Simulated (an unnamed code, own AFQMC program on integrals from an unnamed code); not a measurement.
# BNH₃ (doublet): quantum Monte Carlo beside coupled cluster at distance B1–N2 = 4.498 Å, cc-pVDZ, part 2 of 2

unnamed code, Gaussian basis, and an in-house AFQMC program on its integrals; all values are calculated; cc-pVDZ, frozen cores. Earlier steps stand in the parts before.

### Step 10. Phaseless AFQMC, single-determinant trial on UHF

It reads the integrals that the CCSD(T) run on this determinant wrote.

On the command line:

```console
$ afqmc ham --method phaseless --trial hf --walkers 120 --populations 1 --least-time 40 --time-step 0.005 --steps-per-block 20 --equilibration-blocks 160 --max-blocks 600 --target-error 0.0024000000000000002 --factor-cut 1e-05 --start spin_pure --seed 1967 --taylor-order 6
```

Output:

```text
orbitals 41  electrons 6 5  factors 285 of 399
reference energy -80.71718342 Eh
CCSD correlation -0.20856986 Eh in 13 cycles, weight of the determinant in the CISD state 0.9144
energy of the start -80.717555 Eh
 block  time / (1/Eh)  mean weight  energy / Eh
     1     0.100  1.0024  -80.770010
     2     0.200  1.0021  -80.792788
     3     0.300  1.0016  -80.822091
     4     0.400  1.0015  -80.834669
     5     0.500  1.0023  -80.863759
     6     0.600  1.0015  -80.871451
     7     0.700  1.0024  -80.891616
     8     0.800  1.0015  -80.897857
     9     0.900  1.0016  -80.911172
    10     1.000  0.9986  -80.905728
    15     1.500  0.9997  -80.923892
    29     2.900  1.0004  -80.913343
    43     4.300  1.0004  -80.942505
    57     5.700  1.0012  -80.942793
    71     7.100  0.9991  -80.967931
    85     8.500  1.0011  -80.912317
    99     9.900  0.9992  -80.926593
   113    11.300  0.9989  -80.921623
   127    12.700  0.9986  -80.918002
   141    14.100  0.9989  -80.918687
   155    15.500  1.0003  -80.907191
   169    16.900  0.9990  -80.954242
   183    18.300  1.0000  -80.932277
   197    19.700  1.0016  -80.941555
   211    21.100  1.0023  -80.927346
   225    22.500  1.0012  -80.927943
   239    23.900  0.9995  -80.919977
   253    25.300  1.0002  -80.956674
   267    26.700  1.0002  -80.930157
   281    28.100  0.9990  -80.893225
   295    29.500  1.0004  -80.908828
   309    30.900  1.0015  -80.919579
   323    32.300  1.0001  -80.928195
   337    33.700  0.9995  -80.949006
   351    35.100  0.9990  -80.936359
   365    36.500  0.9995  -80.965339
   379    37.900  1.0007  -80.913971
   393    39.300  0.9993  -80.900633
   407    40.700  1.0002  -80.916629
   421    42.100  1.0031  -80.931194
   435    43.500  1.0032  -80.900911
   449    44.900  1.0009  -80.931453
   463    46.300  1.0000  -80.909483
   477    47.700  0.9998  -80.907052
   491    49.100  1.0004  -80.946708
   505    50.500  1.0014  -80.931657
   519    51.900  1.0010  -80.916302
   533    53.300  1.0017  -80.933457
   547    54.700  1.0002  -80.927201
blocks merged  error / Eh  count
     1  0.000786  400
     2  0.001056  200
     4  0.001418  100
     8  0.001655  50
    16  0.001908  25
    32  0.002231  12
energy -80.928080 +/- 0.001908 Eh
```

Energy -2202.1652 ± 0.0519 eV. Caveats: constraint bias not in the error.

### Step 11. CCSD(T) on ROHF

Input file in.yaml:

```yaml
crystal:
  periodic: [false, false, false]
  atoms:
    - {symbol: B, position_ang: [0.000000, 0.111937, 2.414143]}
    - {symbol: N, position_ang: [0.000000, -0.117830, -2.077984]}
    - {symbol: H, position_ang: [0.000000, 1.202467, 2.939254]}
    - {symbol: H, position_ang: [0.000000, -0.881809, 3.092863]}
    - {symbol: H, position_ang: [0.000000, 0.116137, -3.049404]}
basis:
  gaussian: {orbitals: cc-pVDZ}
magnetization: {spin_polarized: false, initial_magnetization: 1}
correlation: {method: ccsd_t, electrons: outside_noble_gas, hamiltonian_folder: ham}
```

On the command line:

```console
$ dft run in.yaml --threads 1 --pin off --events-out ev --progress --plain --max-ram 1382MiB
```

Output:

```text
Functional definition: HF
  name "HF"
  cite "Fock, Z. Phys. 61, 126 (1930) doi:10.1007/BF01340294"
  parent pbe
  exchange = exact_x
  correlation = 0
399 factors; integrals over basis functions are off by at most 1.4e-3 eV
mean field evaluation 1: about -2184.9935 eV, gradient 3.2e1 eV
mean field evaluation 2: about -2184.9932 eV, gradient 3.2e1 eV
mean field evaluation 4: about -2186.4500 eV, gradient 2.3e1 eV
mean field evaluation 8: about -2193.3605 eV, gradient 5.2e0 eV
mean field evaluation 16: about -2193.4390 eV, gradient 1.8e-6 eV
mean field evaluation 32: about -2193.4426 eV, gradient 7.6e-4 eV
mean field evaluation 64: about -2190.2181 eV, gradient 7.8e-1 eV
mean field evaluation 96: about -2193.4418 eV, gradient 1.1e-1 eV
mean field evaluation 128: about -2191.7056 eV, gradient 1.1e0 eV
mean field evaluation 160: about -2193.4390 eV, gradient 2.5e-4 eV
mean field evaluation 192: about -2193.3595 eV, gradient 3.0e0 eV
mean field evaluation 224: about -2186.6741 eV, gradient 2.2e-1 eV
mean field evaluation 256: about -2187.8401 eV, gradient 5.7e0 eV
mean field evaluation 288: about -2184.8190 eV, gradient 4.9e-2 eV
mean field evaluation 320: about -2184.5063 eV, gradient 1.5e-2 eV
mean field evaluation 352: about -2184.3288 eV, gradient 7.8e-1 eV
mean field evaluation 384: about -2185.1469 eV, gradient 1.8e0 eV
mean field evaluation 416: about -2193.4426 eV, gradient 5.2e-4 eV
mean field evaluation 448: about -2193.4390 eV, gradient 2.7e-4 eV
mean field -2193.44263511 eV, -80.6075300714 hartree, gradient 1.2e-10 eV, S^2 0.750000; 13 other end points of the search recorded, 0 dependent functions left out
mean field evaluation 480: about -2084.0397 eV, gradient 7.0e1 eV
mean field evaluation 512: about -2196.4265 eV, gradient 2.9e-6 eV
mean field evaluation 544: about -2196.4265 eV, gradient 8.6e-4 eV
mean field evaluation 576: about -2193.4711 eV, gradient 5.0e-1 eV
mean field evaluation 608: about -2196.4266 eV, gradient 1.9e-2 eV
determinant -2193.44263511 eV, -80.6075300714 hartree, with singles and doubles -2199.85960884 eV, -80.8433495066 hartree
determinant -2193.43901303 eV, -80.6073969623 hartree, with singles and doubles -2199.85799026 eV, -80.8432900246 hartree
determinant -2191.72680889 eV, -80.5444746211 hartree, with singles and doubles -2198.37105547 eV, -80.7886461791 hartree
determinant -2191.72040982 eV, -80.5442394594 hartree, with singles and doubles -2198.36978380 eV, -80.7885994459 hartree
determinant -2190.22986074 eV, -80.4894627912 hartree, with singles and doubles -2199.94795536 eV, -80.8465961811 hartree
determinant -2193.44263511 eV, -80.6075300714 hartree, with singles and doubles -2199.91933774 eV, -80.8455445031 hartree
determinant -2193.43901303 eV, -80.6073969623 hartree, with singles and doubles -2199.91681079 eV, -80.8454516395 hartree
determinant -2190.22986074 eV, -80.4894627912 hartree, with singles and doubles -2202.09182778 eV, -80.9253820393 hartree
determinant -2189.49417722 eV, -80.4624269204 hartree, with singles and doubles -2199.96409738 eV, -80.8471893894 hartree
determinant -2189.49417722 eV, -80.4624269204 hartree, with singles and doubles -2202.09647444 eV, -80.9255528010 hartree
unrestricted determinant -2196.42645480 eV, -80.7171834228 hartree, S^2 1.7653
2 core orbitals not correlated: weight in the atoms' cores, before any rotation towards them, 1.000 or more for the frozen orbitals, at most 0.000 for the correlated occupied ones
reference -2190.22986074 eV, -80.4894627912 hartree; 6, 5 occupied and 35, 36 virtual orbitals, 399 factors
second order -9.76082662 eV of doubles, -0.09594987 eV of singles
cycle   1  -11.86196763 eV  change   -6.0e-7 eV  update   1.0e-6
cycle   2  -11.86196630 eV  change    1.3e-6 eV  update   8.4e-7
perturbative correction -0.18578893 eV, -0.0068276171 hartree
WARN: the results are in doubt because among natural orbitals the method converges to other amplitudes
Total energy: -2202.27761597 eV, -80.9322096294 hartree
In doubt: among natural orbitals the method converges to other amplitudes
```

Run time: 6 s. Hardware: 1 thread of Arm Neoverse V2, shared host.

From the report: correlation -12.0478 eV; T1 0.317; largest double amplitude 0.06. Mind the lines of doubt at the end of the log.

This run also writes the integrals to the folder ham.

### Step 12. Phaseless AFQMC, CISD trial on ROHF

It reads the integrals that the CCSD(T) run on this determinant wrote.

On the command line:

```console
$ afqmc ham --method phaseless --trial cisd --walkers 60 --populations 1 --least-time 40 --time-step 0.005 --steps-per-block 50 --equilibration-blocks 40 --max-blocks 300 --target-error 0.0008 --factor-cut 1e-05 --start spin_pure --seed 3275 --release-times 0.24,0.51,0.99,1.62,2.4 --release-step 0.03 --release-every 4 --taylor-order 6
```

Output:

```text
orbitals 41  electrons 6 5  factors 284 of 399
reference energy -80.48946279 Eh
CCSD correlation -0.43591926 Eh in 38 cycles, weight of the determinant in the CISD state 0.2284
energy of the start -80.925381 Eh
 block  time / (1/Eh)  mean weight  energy / Eh
     1     0.250  0.9997  -80.910822
     2     0.500  0.9990  -80.908954
     3     0.750  1.0009  -80.912556
     4     1.000  1.0017  -80.910116
     5     1.250  0.9998  -80.911535
     6     1.500  1.0001  -80.910679
     7     1.750  1.0022  -80.909517
     8     2.000  1.0004  -80.929344
     9     2.250  1.0001  -80.947237
    10     2.500  1.0005  -80.929261
    17     4.250  0.9997  -80.932067
    25     6.250  1.0005  -80.917966
    33     8.250  0.9988  -80.945764
    41    10.250  1.0018  -80.917642
    49    12.250  0.9975  -80.919855
    57    14.250  0.9988  -80.961348
    65    16.250  0.9995  -80.948465
    73    18.250  0.9990  -80.878131
    81    20.250  1.0002  -80.946877
    89    22.250  0.9970  -80.881096
    97    24.250  1.0011  -80.957425
   105    26.250  0.9997  -80.931550
   113    28.250  1.0013  -80.907537
   121    30.250  0.9984  -80.906370
   129    32.250  0.9990  -80.966495
   137    34.250  1.0008  -80.895645
   145    36.250  0.9993  -80.894808
   153    38.250  1.0015  -80.920141
   161    40.250  1.0019  -80.951230
   169    42.250  0.9986  -80.924419
   177    44.250  1.0004  -80.915242
   185    46.250  1.0019  -81.014316
   193    48.250  0.9978  -80.872020
   201    50.250  0.9997  -80.976201
   209    52.250  1.0000  -80.963874
   217    54.250  0.9994  -80.837057
   225    56.250  1.0016  -80.883133
   233    58.250  0.9979  -81.218348
   241    60.250  1.0013  -80.927471
   249    62.250  0.9986  -80.828688
   257    64.250  1.0013  -80.926278
   265    66.250  0.9940  -80.879605
   273    68.250  1.0023  -80.956070
   281    70.250  0.9963  -80.912856
   289    72.250  0.9982  -80.914772
   297    74.250  1.0028  -80.916197
   305    76.250  0.9965  -80.941575
   313    78.250  0.9989  -80.907553
   321    80.250  1.0009  -80.906351
   329    82.250  0.9993  -80.939189
   337    84.250  0.9931  -80.887583
blocks merged  error / Eh  count
     1  0.002378  300
     2  0.002725  150
     4  0.003143  75
     8  0.003374  37
    16  0.003552  18
    32  0.002906  9
released: time / (1/Eh)  energy / Eh  error  mean overlap
  0.24  -80.924880  0.003950  0.9916
  0.51  -80.924012  0.004036  0.9995
  0.99  -80.929272  0.005904  0.9834
  1.62  -80.929832  0.004968  0.9737
  2.40  -80.934691  0.005864  0.9970
energy -80.933566 +/- 0.003552 Eh
```

Energy -2202.3145 ± 0.0967 eV. The run doesn't count as converged. Caveats: constraint bias not in the error; error above the target; other amplitudes.

### Step 13. All levels side by side

On the UHF determinant, counted from CCSD(T) (a yardstick, not exact):

```
                                                             level  energy (eV)  from CCSD(T) (kJ/mol)  statistical error (kJ/mol)
                                                                HF   -2196.4265                 +554.6                                     
                                                               MP2   -2201.0379                 +109.6                                     
                                                              CCSD   -2202.1019                   +7.0                                     
                                                           CCSD(T)   -2202.1741                    0.0                                     
               Phaseless AFQMC, CISD trial, step 0.005, 60 walkers   -2202.1847                   -1.0                         0.6
Phaseless AFQMC, single-determinant trial, step 0.005, 120 walkers   -2202.1652                   +0.9                         5.0
```

The functionals' totals stand on their own zeros and serve differences with other points: PBE -2204.638 eV; r2SCAN -2206.815 eV; PBE0 -2205.300 eV; B3LYP -2208.336 eV; wB97M-V -2206.714 eV; B2PLYP -2205.792 eV.

### Step 14. What came out

The summary covers parts 1 to 2.

| quantity | value |
| --- | --- |
| Phaseless AFQMC, CISD trial on UHF from CCSD(T) | -1.0 ± 0.6 kJ/mol |
| Phaseless AFQMC, single-determinant trial on UHF from CCSD(T) | +0.9 ± 5.0 kJ/mol |

In words: On UHF the phaseless walk with the CISD trial lies -1.0 kJ/mol from CCSD(T), within three error bars. Error bars are statistical and leave out the constraint, the time step and what remains of the start.
